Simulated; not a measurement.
For bcc Li, PBE0 (plane waves, PAW) gives:

| Item | Value |
|---|---|
| lattice constant a | 3.464 Å |
| cohesive energy | 1.54 eV/atom |

What does Hartree–Fock (PAW) give for the same quantities?


- lattice constant a: 3.687 Å (goes up by 6.4 %)
- cohesive energy: 0.60 eV/atom (shrinks by 0.94 eV/atom)

For comparison: lattice constant a 3.449 Å (measured, low-temperature or extrapolated to 0 K; zero-point anharmonic expansion removed, our sources range from 3.443 to 3.453; as tabulated in Csonka et al. (2009), arXiv:0903.4037); cohesive energy 1.67 ± 0.01 eV/atom (measured, from 0 K enthalpies of formation; zero-point vibration energy (9/8 kB θD) added; as tabulated in Csonka et al. (2009), arXiv:0903.4037).

Changes are worked out from the printed values.

Unless a cell is named, each level is at its own relaxed cell (PBE0 20.78, Hartree–Fock 25.05 Å³/atom).

Caveats: the Hartree–Fock cell is over a tenth larger in volume than the measured one; the structure was held bcc, and Hartree–Fock leaves out electron correlation, which adds to the binding of the metal. The program's density-functional and Hartree–Fock values are scalar-relativistic unless marked +SOC, with PAW data made under PBE.
